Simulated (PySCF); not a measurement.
Level of theory: PBE-D3(BJ)/def2-TZVP // TPSSh-D3(BJ)/def2-TZVP in PySCF 2.14.0.

```python
import json, numpy as np
from pyscf import gto, dft
from fastk import lowrank_exchange
atoms = """
C     -0.646711    -0.055438     0.051006
C      0.847706     0.042325    -0.064267
O      1.594825    -0.903913    -0.122687
H     -0.975782     0.462081     0.958427
H     -1.111399     0.465629    -0.792830
H     -0.967332    -1.095894     0.073782
H      1.252583     1.077711    -0.094425
"""
def scf(charge, spin, dm0=None):
    mol = gto.M(atom=atoms, basis='def2-tzvp', ecp={}, charge=charge, spin=spin, verbose=4, max_memory=5040)
    mf = dft.KS(mol, xc='pbe').density_fit(auxbasis="def2-universal-jkfit")
    mf.disp = 'd3bj'
    mf.grids.level = 3
    mf.conv_tol = 1e-8
    mf.max_cycle = 60
    mf.kernel(dm0)
    if not mf.converged:
        mf = mf.newton().run(mf.mo_coeff, mf.mo_occ).undo_soscf()
    return mf
mf = scf(0, 0)
lowrank_exchange(mf)  # same exchange matrices as the stock routine, built faster for response steps
e, occ = np.ravel(mf.mo_energy), np.ravel(mf.mo_occ)
ev = 27.211386245988
occupied, empty = np.sort(e[occ > 0]) * ev, np.sort(e[occ == 0]) * ev
print("highest occupied levels (eV):", np.round(occupied[-6:], 3))
print("lowest empty levels (eV):", np.round(empty[:6], 3))
res = dict(converged=bool(mf.converged), energy=mf.e_tot, dispersion=float(mf.get_dispersion()) if mf.do_disp() else 0.0, nlc=bool(mf.do_nlc()), nao=mf.mol.nao, cycles=mf.cycles,
           occupied=occupied[-8:].tolist(), empty=empty[:8].tolist(), dipole=mf.dip_moment().tolist(), s2=float(mf.spin_square()[0]),
           mulliken=mf.mulliken_pop(verbose=3)[1].tolist(), meta_lowdin=mf.mulliken_meta(verbose=3)[1].tolist())
mf.grids = dft.gen_grid.Grids(mf.mol).set(level=1).build()  # coarser grid for the response steps
for singlet, n in ((True, 6), (False, 3)):
    td = mf.TDA(); td.singlet = singlet; td.nstates = n; td.conv_tol = 1e-4; td.kernel(); td.analyze(verbose=3)
    res["singlets" if singlet else "triplets"] = dict(e=(td.e * ev).tolist(), converged=np.ravel(td.converged).tolist(), f=td.oscillator_strength().tolist() if singlet else None)
dm = mf.make_rdm1()
res["vertical"] = []
for charge, spin in [(1, 1)]:
    ion = scf(charge, spin, np.array([dm / 2, dm / 2]) if dm.ndim == 2 else dm.sum(0))
    res["vertical"].append(dict(charge=charge, spin=spin, energy=ion.e_tot, converged=bool(ion.converged), s2=float(ion.spin_square()[0]), homo=float(np.ravel(ion.mo_energy)[np.ravel(ion.mo_occ) > 0].max() * ev)))
json.dump(res, open("result.json", "w"))
```

Output (fastk is a local helper that only speeds up exchange builds; the second block of atomic charges is the meta-Löwdin one):

```
nuclear repulsion = 69.7072090643146
number of shells = 49
number of NR pGTOs = 170
number of NR cGTOs = 117
basis = def2-tzvp
ecp = {}

******** <class 'pyscf.df.df_jk.DFRKS'> ********
method = DFRKS
initial guess = minao
damping factor = 0
level_shift factor = 0
DIIS = <class 'pyscf.scf.diis.CDIIS'>
diis_start_cycle = 1
diis_space = 8
diis_damp = 0
SCF conv_tol = 1e-08
SCF conv_tol_grad = None
SCF max_cycles = 60
direct_scf = False
XC library pyscf.dft.libxc version 7.1.2
    S. Lehtola, C. Steigemann, M. J. T. Oliveira, and M. A. L. Marques,  SoftwareX 7, 1–5 (2018)
XC functionals = pbe
    J. P. Perdew, K. Burke, and M. Ernzerhof,  Phys. Rev. Lett. 77, 3865 (1996)
    J. P. Perdew, K. Burke, and M. Ernzerhof,  Phys. Rev. Lett. 78, 1396 (1997)
    J. P. Perdew, K. Burke, and M. Ernzerhof,  Phys. Rev. Lett. 77, 3865 (1996)
    J. P. Perdew, K. Burke, and M. Ernzerhof,  Phys. Rev. Lett. 78, 1396 (1997)
radial grids:
    Treutler-Ahlrichs [JCP 102, 346 (1995); DOI:10.1063/1.469408] (M4) radial grids

becke partition: Becke, JCP 88, 2547 (1988); DOI:10.1063/1.454033
grids dens level: 3
symmetrized grids: False
small_rho_cutoff = 0
Initial guess from minao.
tot grids = 81552
Calc dispersion correction with DFTD3.
Parameters: xc=pbe, version=d3bj, atm=False
init E= -153.846617974693
  HOMO = -0.325840541849256  LUMO = -0.12329185725882  gap/eV = 5.51163
cycle= 1 E= -153.56688855804  delta_E= 0.28  |g|= 0.847  |ddm|=  1.9
  HOMO = -0.0421147690065027  LUMO = 0.0383992844110409  gap/eV = 2.19090
cycle= 2 E= -152.370759839146  delta_E=  1.2  |g|= 2.44  |ddm|= 16.3
  HOMO = -0.2180955996539  LUMO = -0.0626510869263583  gap/eV = 4.22986
cycle= 3 E= -153.689389159509  delta_E= -1.32  |g|= 0.279  |ddm|= 15.7
  HOMO = -0.222432248913403  LUMO = -0.0773118563794952  gap/eV = 3.94893
cycle= 4 E= -153.702881082533  delta_E= -0.0135  |g|= 0.165  |ddm|= 0.287
  HOMO = -0.215680203294148  LUMO = -0.0713199135901164  gap/eV = 3.92824
cycle= 5 E= -153.708988294622  delta_E= -0.00611  |g|= 0.0207  |ddm|= 0.12
  HOMO = -0.215698561276252  LUMO = -0.0704172793078257  gap/eV = 3.95331
cycle= 6 E= -153.709103529205  delta_E= -0.000115  |g|= 0.00403  |ddm|= 0.0227
  HOMO = -0.21629352395367  LUMO = -0.0709285140375933  gap/eV = 3.95558
cycle= 7 E= -153.709107184244  delta_E= -3.66e-06  |g|= 0.00102  |ddm|= 0.00735
  HOMO = -0.216194530954422  LUMO = -0.0707711306942862  gap/eV = 3.95717
cycle= 8 E= -153.709107388158  delta_E= -2.04e-07  |g|= 0.000401  |ddm|= 0.00155
  HOMO = -0.216248579729516  LUMO = -0.0708294031336258  gap/eV = 3.95706
cycle= 9 E= -153.709107428102  delta_E= -3.99e-08  |g|= 4.82e-05  |ddm|= 0.000729
  HOMO = -0.216246709579053  LUMO = -0.0708260241317902  gap/eV = 3.95710
cycle= 10 E= -153.70910742856  delta_E= -4.58e-10  |g|= 9.33e-06  |ddm|= 4.25e-05
  HOMO = -0.216249163887721  LUMO = -0.0708274265529099  gap/eV = 3.95713
Extra cycle  E= -153.70910742848  delta_E= 8.04e-11  |g|= 2.27e-05  |ddm|= 4.49e-05
converged SCF energy = -153.70910742848
highest occupied levels (eV): [-11.725 -11.043 -10.615  -9.699  -9.064  -5.884]
lowest empty levels (eV): [-1.927  0.647  1.491  2.068  2.243  3.163]
Calc dispersion correction with DFTD3.
Parameters: xc=pbe, version=d3bj, atm=False
Dipole moment(X, Y, Z, Debye): -2.03645,  1.72801,  0.15895
 ** Mulliken atomic charges  **
charge of    0C =     -0.27328
charge of    1C =      0.06995
charge of    2O =     -0.22403
charge of    3H =      0.12698
charge of    4H =      0.12692
charge of    5H =      0.12135
charge of    6H =      0.05210
 ** Mulliken atomic charges  **
charge of    0C =     -0.39842
charge of    1C =      0.27015
charge of    2O =     -0.36360
charge of    3H =      0.14276
charge of    4H =      0.14270
charge of    5H =      0.13791
charge of    6H =      0.06851
tot grids = 25432

******** <class 'pyscf.tdscf.rks.TDA'> for <class 'pyscf.df.df_jk.DFRKS'> ********
nstates = 6 singlet
deg_eia_thresh = 1.000e-03
wfnsym = None
conv_tol = 0.0001
eigh lindep = 1e-12
eigh level_shift = 0
eigh max_cycle = 100

Excitation energies (eV)
[4.21860581 6.66252774 7.56786583 7.90949033 8.00289507 8.20000582]

** Singlet excitation energies and oscillator strengths **
Excited State   1:      4.21861 eV    293.90 nm  f=0.0000
Excited State   2:      6.66253 eV    186.09 nm  f=0.0193
Excited State   3:      7.56787 eV    163.83 nm  f=0.1369
Excited State   4:      7.90949 eV    156.75 nm  f=0.0001
Excited State   5:      8.00290 eV    154.92 nm  f=0.0144
Excited State   6:      8.20001 eV    151.20 nm  f=0.0073

******** <class 'pyscf.tdscf.rks.TDA'> for <class 'pyscf.df.df_jk.DFRKS'> ********
nstates = 3 triplet
deg_eia_thresh = 1.000e-03
wfnsym = None
conv_tol = 0.0001
eigh lindep = 1e-12
eigh level_shift = 0
eigh max_cycle = 100

Excitation energies (eV)
[3.55369315 6.04840365 6.42400497]

** Triplet excitation energies and oscillator strengths **
Excited State   1:      3.55369 eV    348.89 nm  f=0.0000
Excited State   2:      6.04840 eV    204.99 nm  f=0.0000
Excited State   3:      6.42400 eV    193.00 nm  f=0.0000

nuclear repulsion = 69.7072090643146
number of shells = 49
number of NR pGTOs = 170
number of NR cGTOs = 117
basis = def2-tzvp
ecp = {}

******** <class 'pyscf.df.df_jk.DFUKS'> ********
method = DFUKS
initial guess = minao
damping factor = 0
level_shift factor = 0
DIIS = <class 'pyscf.scf.diis.CDIIS'>
diis_start_cycle = 1
diis_space = 8
diis_damp = 0
SCF conv_tol = 1e-08
SCF conv_tol_grad = None
SCF max_cycles = 60
direct_scf = False
number electrons alpha = 12  beta = 11
XC library pyscf.dft.libxc version 7.1.2
    S. Lehtola, C. Steigemann, M. J. T. Oliveira, and M. A. L. Marques,  SoftwareX 7, 1–5 (2018)
XC functionals = pbe
    J. P. Perdew, K. Burke, and M. Ernzerhof,  Phys. Rev. Lett. 77, 3865 (1996)
    J. P. Perdew, K. Burke, and M. Ernzerhof,  Phys. Rev. Lett. 78, 1396 (1997)
    J. P. Perdew, K. Burke, and M. Ernzerhof,  Phys. Rev. Lett. 77, 3865 (1996)
    J. P. Perdew, K. Burke, and M. Ernzerhof,  Phys. Rev. Lett. 78, 1396 (1997)
radial grids:
    Treutler-Ahlrichs [JCP 102, 346 (1995); DOI:10.1063/1.469408] (M4) radial grids

becke partition: Becke, JCP 88, 2547 (1988); DOI:10.1063/1.454033
grids dens level: 3
symmetrized grids: False
small_rho_cutoff = 0
tot grids = 81552
Calc dispersion correction with DFTD3.
Parameters: xc=pbe, version=d3bj, atm=False
init E= -153.70910742848
  alpha nocc = 12  HOMO = -0.216242899721429  LUMO = -0.0708248686403081
  beta  nocc = 11  HOMO = -0.333092807503359  LUMO = -0.216242899721426

WARN: HOMO -0.216242899721429 >= LUMO -0.216242899721426

cycle= 1 E= -153.255338054901  delta_E= 0.454  |g|= 0.421  |ddm|= 0.797
  alpha nocc = 12  HOMO = -0.620773567519055  LUMO = -0.458562502683268
  beta  nocc = 11  HOMO = -0.635362410263328  LUMO = -0.616358635707183
  HOMO = -0.620773567519  LUMO = -0.616358635707  gap/eV = 0.12014
cycle= 2 E= -152.499488882464  delta_E= 0.756  |g|= 1.31  |ddm|= 1.09
  alpha nocc = 12  HOMO = -0.598759366371393  LUMO = -0.392915247246183
  beta  nocc = 11  HOMO = -0.652226876781927  LUMO = -0.54381913001637
  HOMO = -0.598759366371  LUMO = -0.543819130016  gap/eV = 1.49500
cycle= 3 E= -153.322946244354  delta_E= -0.823  |g|= 0.194  |ddm|= 0.769
  alpha nocc = 12  HOMO = -0.576637286562878  LUMO = -0.369649831179974
  beta  nocc = 11  HOMO = -0.606023574376128  LUMO = -0.51917906101102
  HOMO = -0.576637286563  LUMO = -0.519179061011  gap/eV = 1.56352
cycle= 4 E= -153.339858946483  delta_E= -0.0169  |g|= 0.0703  |ddm|= 0.144
  alpha nocc = 12  HOMO = -0.583126196203189  LUMO = -0.373816100263678
  beta  nocc = 11  HOMO = -0.608451117118315  LUMO = -0.518599531141788
  HOMO = -0.583126196203  LUMO = -0.518599531142  gap/eV = 1.75586
cycle= 5 E= -153.34193812571  delta_E= -0.00208  |g|= 0.023  |ddm|= 0.0441
  alpha nocc = 12  HOMO = -0.581712727373063  LUMO = -0.370107465044534
  beta  nocc = 11  HOMO = -0.611533794931624  LUMO = -0.516402877277006
  HOMO = -0.581712727373  LUMO = -0.516402877277  gap/eV = 1.77717
cycle= 6 E= -153.342122772605  delta_E= -0.000185  |g|= 0.0116  |ddm|= 0.0176
  alpha nocc = 12  HOMO = -0.582890934639494  LUMO = -0.372047777837917
  beta  nocc = 11  HOMO = -0.611865845227055  LUMO = -0.516905357263521
  HOMO = -0.582890934639  LUMO = -0.516905357264  gap/eV = 1.79556
cycle= 7 E= -153.342185509269  delta_E= -6.27e-05  |g|= 0.00289  |ddm|= 0.00708
  alpha nocc = 12  HOMO = -0.583148196532676  LUMO = -0.372152519184628
  beta  nocc = 11  HOMO = -0.611763305710389  LUMO = -0.516908349748267
  HOMO = -0.583148196533  LUMO = -0.516908349748  gap/eV = 1.80248
cycle= 8 E= -153.342189453978  delta_E= -3.94e-06  |g|= 0.000781  |ddm|= 0.0019
  alpha nocc = 12  HOMO = -0.583239584792121  LUMO = -0.372241583186483
  beta  nocc = 11  HOMO = -0.611716143216402  LUMO = -0.51694705915402
  HOMO = -0.583239584792  LUMO = -0.516947059154  gap/eV = 1.80391
cycle= 9 E= -153.342189845064  delta_E= -3.91e-07  |g|= 0.000254  |ddm|= 0.000769
  alpha nocc = 12  HOMO = -0.58324401037979  LUMO = -0.372254732269571
  beta  nocc = 11  HOMO = -0.611731762786999  LUMO = -0.516939066970991
  HOMO = -0.58324401038  LUMO = -0.516939066971  gap/eV = 1.80425
cycle= 10 E= -153.342189889566  delta_E= -4.45e-08  |g|= 6.05e-05  |ddm|= 0.000217
  alpha nocc = 12  HOMO = -0.583237770252659  LUMO = -0.37225652955339
  beta  nocc = 11  HOMO = -0.611738081637935  LUMO = -0.516932203344165
  HOMO = -0.583237770253  LUMO = -0.516932203344  gap/eV = 1.80427
cycle= 11 E= -153.342189893121  delta_E= -3.56e-09  |g|= 4.15e-05  |ddm|= 9.04e-05
  alpha nocc = 12  HOMO = -0.583252370946386  LUMO = -0.372270817920267
  beta  nocc = 11  HOMO = -0.61173236444018  LUMO = -0.516948926786828
  HOMO = -0.583252370946  LUMO = -0.516948926787  gap/eV = 1.80421
Extra cycle  E= -153.342189889676  delta_E= 3.45e-09  |g|= 0.000104  |ddm|= 7.16e-05
converged SCF energy = -153.342189889676  <S^2> = 0.75409793  2S+1 = 2.0040937
```

Cost: around 60 core-seconds (rough).
